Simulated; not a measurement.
## Property card for YN

YN:
```
CELL_PARAMETERS angstrom
      0.00000     2.42808     2.42808
      2.42808     0.00000     2.42808
      2.42808     2.42808     0.00000
ATOMIC_POSITIONS crystal
  N  0.00000 0.00000 0.00000
  Y  0.50000 0.50000 0.50000
```

Space group Fm-3m (No. 225), rock salt; conventional cell a = 4.8562 Å, b = 4.8562 Å, c = 4.8562 Å, α = 90.00°, β = 90.00°, γ = 90.00°.

Method: DFT-PBEsol with PAW potentials. The cell and atoms are relaxed at this level. Other levels are named where they apply.

**Cell and energy**

Volume per atom: 14.31 Å³
Density: 5.97 g/cm³
Formation energy from the elements (no fitted shifts): -1.84 eV/atom

**Electronic structure**

* **Band gap**: 0.07 eV (indirect)
* **Valence-band maximum**: at Γ
* **Conduction-band minimum**: at X (3 equivalent valleys)
* **Smallest direct gap on the standard path**: 0.45 eV
* **Electron effective mass**: 0.084, 0.084, 1.3 mₑ (principal values)
* **Electron effective mass with spin–orbit coupling**: 0.083, 0.083, 1.3 mₑ (principal values)
* **Hole effective mass, band 1 of 3 at the edge**: 0.99 along [100], 0.99 along [110], 0.47 along [111] (mₑ)
* **Hole effective mass, band 2 of 3 at the edge**: 0.99 along [100], 0.38 along [110], 0.47 along [111] (mₑ)
* **Hole effective mass, band 3 of 3 at the edge**: 0.16 along [100], 0.22 along [110], 0.25 along [111] (mₑ)
* **Hole effective mass with spin–orbit coupling, band 1 of 2 at the edge**: 1.0 along [100], 0.58 along [110], 0.47 along [111] (mₑ)
* **Hole effective mass with spin–orbit coupling, band 2 of 2 at the edge**: 0.23 along [100], 0.27 along [110], 0.30 along [111] (mₑ)
* **HSE06 gap on the PBEsol cell**: 1.05 eV
* **Gap with spin–orbit coupling**: 0.05 eV

**Mechanics**

- Bulk modulus (Birch–Murnaghan fit): 171 GPa
- Pressure derivative B′: 4.2

Measured values beside these (the calculation is for a static lattice, so differences also hold thermal and zero-point effects unless the basis says static lattice):

| quantity | measured | PBEsol | basis and source |
|---|---|---|---|
| a (Å) | 4.877 | 4.856 | temperature not stated; as given in G. Soto, M.G. Moreno-Armenta, A. Reyes-Serrato, Computational Materials Science (2007), arXiv:cond-mat/0703568 |
| ΔH_f (eV/atom) | -1.55 | -1.84 | room temperature; 298 K; as given in Rico Friedrich, Stefano Curtarolo, The Journal of Chemical Physics (2024), arXiv:2310.18187 |

The cell was relaxed with PBEsol under the symmetry of its start. No spin polarisation was allowed. The references are the lowest solids computed at this level, not always the standard phases (solids in place of the gases). Spin–orbit coupling is left out wherever it is not named.

Potentials: the later of the program's two PAW sets.
